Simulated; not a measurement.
In plane-wave PAW PBE, BaO in the rock salt structure (Fm-3m) relaxes to a = 5.573 Å. Ba has 6 nearest neighbours from 2.79 Å (octahedral); O has 6 nearest neighbours from 2.79 Å (octahedral). Against the elements it lies at -2.51 eV/atom, with no fitted shifts.

The Kohn–Sham gap is 2.10 eV (direct). The valence maximum lies at X and the conduction minimum at X (3 equivalent valleys). The electron mass is 0.40, 0.40, 1.2 mₑ (principal values). The hole mass is 0.43, 3.9, 3.9 mₑ (principal values).

An equation-of-state fit gives a bulk modulus of 69.1 GPa.

Measured, for comparison: gap (eV) 4.40 [temperature not stated; as given in arXiv:2211.14644] against 2.10 (no spin–orbit coupling); a (Å) 5.540 [room temperature; 300 K; as given in Juan A. Santana, Jaron T. Krogel, Paul R. C. Kent et al., The Journal of Chemical Physics (2016), arXiv:1608.06321] against 5.573; B₀ (GPa) 74.1 [room temperature; 300 K; as given in Juan A. Santana, Jaron T. Krogel, Paul R. C. Kent et al., The Journal of Chemical Physics (2016), arXiv:1608.06321] against 69.1. The calculation is for a static lattice.

The PBE relaxation kept the symmetry of its start. The references are the lowest solids computed at this level, not always the standard phases (solids in place of the gases). Scalar-relativistic: spin–orbit coupling is off unless named, which matters more the heavier the elements.

Potentials: the later of the program's two PAW sets.
